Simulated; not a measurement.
**BH (triplet): correlated methods under varied settings at distance B1–H2 = 4.044 Å**

Aim: run BH (triplet) at one geometry under a spread of methods and options, and see what each costs and gives.

The runs use an electronic-structure code, Gaussian basis; the settings change from run to run.

17 further runs of the same task are left out: 10 that didn't finish, 7 set aside as unsound or not needed.

## (1) What is computed

The geometry derives from a PBE0/def2-TZVP stationary point (not a proven minimum). One bond is set to the value named and the two fragments are kept rigid.

2 atoms, charge 0, spin multiplicity 3.

Atoms are counted from 1 here; the program's logs count them from 0.

No contacts short enough for the rule that draws bonds.

Coordinates:

```xyz
2

B     0.0000    0.0000    0.0000
H     0.0000    0.0000    4.0440
```

## (2) CCSDT on UHF/6-31++G**

Contents of in.yaml:

```yaml
crystal:
  periodic: [false, false, false]
  atoms:
    - {symbol: B, position_ang: [0.000000, 0.000000, 0.000000]}
    - {symbol: H, position_ang: [0.000000, 0.000000, 4.044000]}
basis:
  gaussian: {orbitals: "6-31++G**"}
magnetization: {spin_polarized: true, initial_magnetization: 2}
correlation: {method: ccsdt, electrons: valence, diis_vectors: 12}
scf: {lower_state_search: off}
```

The run is started by

```bash
$ dft run in.yaml --threads 1 --pin off --events-out ev --progress --plain --max-ram 2393MiB
```

The log of the run, cut to the lines that bear on the results:

```text
Functional definition: HF
  name "HF"
  cite "Fock, Z. Phys. 61, 126 (1930) doi:10.1007/BF01340294"
  parent pbe
[...]
356 factors; integrals over basis functions are off by at most 2.5e-7 eV
[...]
mean field -680.96446146 eV, -25.0249823845 hartree, gradient 6.2e-6 eV, S^2 2.004356; 0 other end points of the search recorded, 0 dependent functions left out
1 core orbitals not correlated: weight in the atoms' cores, before any rotation towards them, 1.000 or more for the frozen orbitals, at most 0.000 for the correlated occupied ones
reference -680.96446146 eV, -25.0249823845 hartree; 3, 1 occupied and 21, 23 virtual orbitals, 356 factors
second order -1.00592044 eV of doubles, -0.00000000 eV of singles
cycle   1  -1.31580118 eV  change   -3.1e-1 eV  update   6.0e-2
[...]
cycle  16  -1.57954397 eV  change    2.4e-8 eV  update   3.6e-7
Total energy: -682.54400544 eV, -25.0830295548 hartree
Checks for a lower state left out: stability, starts, cluster_reference, orbital_swaps, neighbouring_geometries, increment
```

It took 1.2 s on 1 thread of Arm Neoverse N1, shared host.

From the report: ⟨S²⟩ of the determinant 2.004 (pure triplet: 2.00); correlation -1.5795 eV; T1 0.010; largest double amplitude 0.08.

## (3) BCCD(T) on UHF/6-31G*

Contents of in.yaml:

```yaml
crystal:
  periodic: [false, false, false]
  atoms:
    - {symbol: B, position_ang: [0.000000, 0.000000, 0.000000]}
    - {symbol: H, position_ang: [0.000000, 0.000000, 4.044000]}
basis:
  gaussian: {orbitals: "6-31G*"}
magnetization: {spin_polarized: true, initial_magnetization: 2}
correlation: {method: bccd_t, electrons: outside_noble_gas}
scf: {lower_state_search: full}
```

Same command.

The log of the run, cut to the lines that bear on the results:

```text
Functional definition: HF
  name "HF"
  cite "Fock, Z. Phys. 61, 126 (1930) doi:10.1007/BF01340294"
  parent pbe
[...]
172 factors; integrals over basis functions are off by at most 1.9e-4 eV
[...]
mean field -680.83793808 eV, -25.0203327359 hartree, gradient 4.7e-7 eV, S^2 2.003804; 21 other end points of the search recorded, 0 dependent functions left out
determinant -680.83793808 eV, -25.0203327359 hartree, with singles and doubles -682.42178283 eV, -25.0785379567 hartree
determinant -680.83300386 eV, -25.0201514068 hartree, with singles and doubles -682.41699209 eV, -25.0783619005 hartree
determinant -678.71052459 eV, -24.9421517322 hartree, with singles and doubles -679.01689427 eV, -24.9534106103 hartree
determinant -678.70823112 eV, -24.9420674485 hartree, with singles and doubles -679.01413462 eV, -24.9533091950 hartree
determinant -680.83793808 eV, -25.0203327359 hartree, with singles and doubles -682.38521860 eV, -25.0771942464 hartree
determinant -680.83300386 eV, -25.0201514068 hartree, with singles and doubles -682.38039981 eV, -25.0770171589 hartree
1 core orbitals not correlated: weight in the atoms' cores, before any rotation towards them, 1.000 or more for the frozen orbitals, at most 0.000 for the correlated occupied ones
reference -680.83793808 eV, -25.0203327359 hartree; 3, 1 occupied and 13, 15 virtual orbitals, 172 factors
second order -0.99819317 eV of doubles, -0.00000000 eV of singles
cycle   1  -1.54700570 eV  change    2.7e-4 eV  update   1.1e-3
[...]
cycle   7  -1.54625013 eV  change   -1.0e-6 eV  update   2.2e-6
perturbative correction -0.02184659 eV, -0.0008028473 hartree
Total energy: -682.40603480 eV, -25.0779592275 hartree
```

Wall time 0.87 s (1 thread of Arm Neoverse N1, shared host).

From the report: ⟨S²⟩ of the determinant 2.004 (pure triplet: 2.00); correlation -1.5681 eV; largest double amplitude 0.14.

## (4) CCSDT(Q)/B on ROHF/def2-SVP

Contents of in.yaml:

```yaml
crystal:
  periodic: [false, false, false]
  atoms:
    - {symbol: B, position_ang: [0.000000, 0.000000, 0.000000]}
    - {symbol: H, position_ang: [0.000000, 0.000000, 4.044000]}
basis:
  gaussian: {orbitals: def2-SVP}
magnetization: {spin_polarized: false, initial_magnetization: 2}
correlation: {method: ccsdt_q_b, electrons: outside_noble_gas, diis_vectors: 1}
scf: {lower_state_search: full}
output: {forces: true}
```

Same command.

The log of the run, cut to the lines that bear on the results:

```text
Functional definition: HF
  name "HF"
  cite "Fock, Z. Phys. 61, 126 (1930) doi:10.1007/BF01340294"
  parent pbe
[...]
282 factors; integrals over basis functions are off by at most 6.4e-8 eV
[...]
mean field -680.19925558 eV, -24.9968615870 hartree, gradient 2.2e-6 eV, S^2 2.000000; 13 other end points of the search recorded, 0 dependent functions left out
[...]
determinant -680.19925558 eV, -24.9968615870 hartree, with singles and doubles -681.86119084 eV, -25.0579365814 hartree
determinant -680.19119953 eV, -24.9965655327 hartree, with singles and doubles -681.85331907 eV, -25.0576472991 hartree
determinant -680.19925558 eV, -24.9968615870 hartree, with singles and doubles -681.82762274 eV, -25.0567029764 hartree
determinant -680.19119953 eV, -24.9965655327 hartree, with singles and doubles -681.81985175 eV, -25.0564173976 hartree
1 core orbitals not correlated: weight in the atoms' cores, before any rotation towards them, 1.000 or more for the frozen orbitals, at most 0.000 for the correlated occupied ones
reference -680.19925558 eV, -24.9968615870 hartree; 3, 1 occupied and 15, 17 virtual orbitals, 282 factors
second order -0.99962682 eV of doubles, -0.05503881 eV of singles
cycle   1  -1.38979825 eV  change   -3.3e-1 eV  update   6.2e-2
[...]
cycle  26  -1.66213485 eV  change  -1.2e-12 eV  update   4.1e-9
perturbative correction -0.00000141 eV, -0.0000000519 hartree
[...]
Total energy: -681.86139185 eV, -25.0579439681 hartree
Atom 0 at     0.000000     0.000000     0.000000 Å, force    -0.000000     0.000000     0.001255 eV/Å
Atom 1 at     0.000000     0.000000     4.044000 Å, force     0.000000     0.000000    -0.001255 eV/Å
Dipole moment:    -0.000000     0.000000     0.001896 e Å
```

Wall time 8 s (1 thread of Arm Neoverse N1, shared host).

From the report: correlation -1.6621 eV; T1 0.017; largest double amplitude 0.14.

## (5) HF/def2-mTZVP

Contents of in.yaml:

```yaml
crystal:
  periodic: [false, false, false]
  atoms:
    - {symbol: B, position_ang: [0.000000, 0.000000, 0.000000]}
    - {symbol: H, position_ang: [0.000000, 0.000000, 4.044000]}
basis:
  gaussian: {orbitals: def2-mTZVP}
magnetization: {spin_polarized: true, initial_magnetization: 2}
hamiltonian: {xc: hf}
output: {orbitals: {seedname: orbitals}}
```

Launched as before.

The log of the run:

```text
Functional definition: HF
  name "HF"
  cite "Fock, Z. Phys. 61, 126 (1930) doi:10.1007/BF01340294"
  parent pbe
  exchange = exact_x
  correlation = 0
210 factors; integrals over basis functions are off by at most 4.4e-4 eV
mean field evaluation 1: about -680.6164 eV, gradient 5.5e0 eV
mean field evaluation 2: about -680.6166 eV, gradient 5.5e0 eV
mean field evaluation 4: about -681.1095 eV, gradient 3.0e-1 eV
mean field evaluation 8: about -681.1102 eV, gradient 3.8e-3 eV
mean field evaluation 16: about -680.5651 eV, gradient 1.0e1 eV
mean field evaluation 32: about -681.1013 eV, gradient 7.3e-3 eV
mean field evaluation 64: about -674.0426 eV, gradient 9.5e0 eV
mean field evaluation 96: about -673.1857 eV, gradient 1.0e1 eV
mean field evaluation 128: about -681.1130 eV, gradient 1.1e-1 eV
mean field evaluation 160: about -681.1102 eV, gradient 3.5e-6 eV
mean field -681.11015960 eV, -25.0303366923 hartree, gradient 6.2e-6 eV, S^2 2.003580; 4 other end points of the search recorded, 0 dependent functions left out
reference -681.11015960 eV, -25.0303366923 hartree; 4, 2 occupied and 18, 20 virtual orbitals, 210 factors
Total energy: -681.11015960 eV, -25.0303366923 hartree
```

It took 0.24 s on 1 thread of Arm Neoverse N1, shared host.

From the report: ⟨S²⟩ of the determinant 2.004 (pure triplet: 2.00).

## (6) BCCD(T)/pcseg-2

Contents of in.yaml:

```yaml
crystal:
  periodic: [false, false, false]
  atoms:
    - {symbol: B, position_ang: [0.000000, 0.000000, 0.000000]}
    - {symbol: H, position_ang: [0.000000, 0.000000, 4.044000]}
basis:
  gaussian: {orbitals: pcseg-2}
magnetization: {spin_polarized: false, initial_magnetization: 2}
hamiltonian: {xc: {name: B3LYP}}
correlation: {method: bccd_t, electrons: outside_noble_gas, diis_vectors: 12}
output: {forces: true}
```

Launched as before.

The log of the run, cut to the lines that bear on the results:

```text
Functional definition: B3LYP
  name "B3LYP"
  cite "Stephens, Devlin, Chabalowski & Frisch, J. Phys. Chem. 98, 11623 (1994) doi:10.1021/j100096a001"
  cite "Becke, Phys. Rev. A 38, 3098 (1988) doi:10.1103/PhysRevA.38.3098"
  cite "Lee, Yang & Parr, Phys. Rev. B 37, 785 (1988) doi:10.1103/PhysRevB.37.785"
  cite "Vosko, Wilk & Nusair, Can. J. Phys. 58, 1200 (1980) doi:10.1139/p80-159"
[...]
245 factors; integrals over basis functions are off by at most 5.0e-4 eV
[...]
mean field -684.77090218 eV, -25.1648665009 hartree, gradient 1.4e-6 eV, S^2 2.000000; 2 other end points of the search recorded, 0 dependent functions left out
[...]
1 core orbitals not correlated: weight in the atoms' cores, before any rotation towards them, 1.000 or more for the frozen orbitals, at most 0.000 for the correlated occupied ones
reference -680.93015247 eV, -25.0237215522 hartree; 3, 1 occupied and 40, 42 virtual orbitals, 245 factors
second order -1.18553113 eV of doubles, -0.08766891 eV of singles
cycle   1  -1.59014619 eV  change   -3.2e-1 eV  update   5.9e-2
[...]
cycle  30  -1.81364425 eV  change    3.2e-9 eV  update   5.5e-9
perturbative correction -0.03326950 eV, -0.0012226314 hartree
[...]
the multipliers restart with 30 DIIS vectors
Total energy: -682.77706621 eV, -25.0915943803 hartree
Atom 0 at     0.000000     0.000000     0.000000 Å, force    -0.000000    -0.000000     0.002044 eV/Å
Atom 1 at     0.000000     0.000000     4.044000 Å, force     0.000000     0.000000    -0.002044 eV/Å
Dipole moment:     0.000000     0.000000     0.000570 e Å
```

It took 16 s on 1 thread of Arm Neoverse N1, shared host.

From the report: correlation -1.8469 eV; largest double amplitude 0.10.

## (7) CCSDT(Q)/cc-pVTZ

Contents of in.yaml:

```yaml
crystal:
  periodic: [false, false, false]
  atoms:
    - {symbol: B, position_ang: [0.000000, 0.000000, 0.000000]}
    - {symbol: H, position_ang: [0.000000, 0.000000, 4.044000]}
basis:
  gaussian: {orbitals: cc-pVTZ}
magnetization: {spin_polarized: false, initial_magnetization: 2}
hamiltonian: {xc: {name: r2SCAN}}
correlation: {method: ccsdt_q, electrons: valence}
output: {forces: true}
```

Same command.

The log of the run, cut to the lines that bear on the results:

```text
Functional definition: r2SCAN
  name "r2SCAN"
  cite "Furness, Kaplan, Ning, Perdew & Sun, J. Phys. Chem. Lett. 11, 8208 (2020) doi:10.1021/acs.jpclett.0c02405"
  cite "Furness, Kaplan, Ning, Perdew & Sun, J. Phys. Chem. Lett. 11, 9248 (2020) doi:10.1021/acs.jpclett.0c03077"
  parent r2scan
[...]
399 factors; integrals over basis functions are off by at most 2.0e-7 eV
[...]
mean field -683.92771406 eV, -25.1338799088 hartree, gradient 2.7e-6 eV, S^2 2.000000; 9 other end points of the search recorded, 0 dependent functions left out
[...]
1 core orbitals not correlated: weight in the atoms' cores, before any rotation towards them, 1.000 or more for the frozen orbitals, at most 0.000 for the correlated occupied ones
reference -681.01414510 eV, -25.0268082246 hartree; 3, 1 occupied and 40, 42 virtual orbitals, 399 factors
second order -1.25489057 eV of doubles, -0.08226509 eV of singles
cycle   1  -1.66033426 eV  change   -3.2e-1 eV  update   6.1e-2
[...]
cycle  27  -1.93742884 eV  change    1.3e-9 eV  update   7.9e-9
perturbative correction -0.00000754 eV, -0.0000002771 hartree
[...]
Total energy: -682.95158148 eV, -25.0980076983 hartree
Atom 0 at     0.000000     0.000000     0.000000 Å, force    -0.000000    -0.000000     0.003249 eV/Å
Atom 1 at     0.000000     0.000000     4.044000 Å, force    -0.000000    -0.000000    -0.003249 eV/Å
Dipole moment:    -0.000000     0.000000     0.001961 e Å
```

Wall time 74 s (1 thread of Arm Neoverse N1, shared host); peak memory 0.56 GiB.

From the report: correlation -1.9374 eV; T1 0.021; largest double amplitude 0.12. The orbitals are Kohn-Sham ones, so correlation energy and T1 don't compare with those on Hartree-Fock orbitals.

## (8) The runs in one table

```csv
level,correlated,functions,energy (eV),time
CCSDT on UHF/6-31++G**,valence,25,-682.5440,1.2 s
BCCD(T) on UHF/6-31G*,outside noble gas,17,-682.4060,0.87 s
CCSDT(Q)/B on ROHF/def2-SVP,outside noble gas,19,-681.8614,8 s
HF/def2-mTZVP,,22,-681.1102,0.24 s
BCCD(T)/pcseg-2 (on B3LYP orbitals),outside noble gas,44,-682.7771,16 s
CCSDT(Q)/cc-pVTZ (on r2SCAN orbitals),valence,44,-682.9516,74 s
```

## (9) Results

```
quantity                                        value
    runs                                            6
quickest                        HF/def2-mTZVP, 0.24 s
 slowest  CCSDT(Q)/cc-pVTZ (on r2SCAN orbitals), 74 s
```

Total energies in different bases, with other cores or another treatment of relativity can't be set against each other. CCSDT(Q)/cc-pVTZ (on r2SCAN orbitals) took 306 times as long as HF/def2-mTZVP; the jobs differ in more than the method.
